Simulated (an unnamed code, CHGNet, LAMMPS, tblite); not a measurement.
## How well does each level of theory give the lattice constant a of zinc-blende ZnSe?

Reference value: 5.668 Å (measured, room temperature, no zero-point or thermal correction; as tabulated in Albrecht et al. (1997), arXiv:cond-mat/9706128).

```
level (code)                                   value (Å)  difference (%)
---------------------------------------------  ---------  --------------
ionic model grunwald2012 (rigid ions, LAMMPS)      5.854           +3.28
GFN2-xTB (tblite)                                  5.890           +3.92
CHGNet 0.3.0                                       5.743           +1.32
LDA (unnamed code)                                       5.567           -1.78
PBE (unnamed code)                                       5.733           +1.15
rVV10 (unnamed code)                                     5.750           +1.45
r²SCAN+rVV10 (unnamed code)                              5.640           -0.49
B3LYP (VWN-RPA form) (unnamed code)                      5.782           +2.01
Hartree–Fock (unnamed code)                              5.868           +3.53
```

The reference is not for a static lattice or low temperature, so close values are not ranked against it. Off by more than 1.25 %, or 1.75 % on the side where a correction would as a rule narrow the miss (bounds picked here): GFN2-xTB (+3.92 %), Hartree–Fock (+3.53 %), ionic model grunwald2012 (+3.28 %), B3LYP (VWN-RPA form) (+2.01 %), LDA (-1.78 %), rVV10 (+1.45 %), CHGNet 0.3.0 (+1.32 %).

The measured value isn't corrected to a static lattice, so vibrations enter the comparison. A static lattice is as a rule a little smaller than the measured one.  GFN2-xTB: the method was fitted mainly to molecules. GFN2-xTB: the run uses a supercell at the zone centre in place of a k mesh. Hartree–Fock: the run kept the zinc-blende structure, so the large cell isn't due to another phase. Cutoffs and k meshes differ between the levels. The unnamed code's density-functional and Hartree–Fock values are scalar-relativistic unless marked +SOC, with PAW data made under PBE.

Empirical potentials (ionic model grunwald2012) are fitted to chosen data, and what lay outside the fit can be far off. Here the terms for ZnSe are combined by mixing rules from sets made for other compounds (Se from a CdSe set), not fitted to ZnSe itself. Machine-learned potentials (CHGNet 0.3.0) are trained on DFT data: a solid inside that data is no test of them.

Differences are worked out from the printed values.

The unnamed code is a quantum-chemistry and plane-wave program.
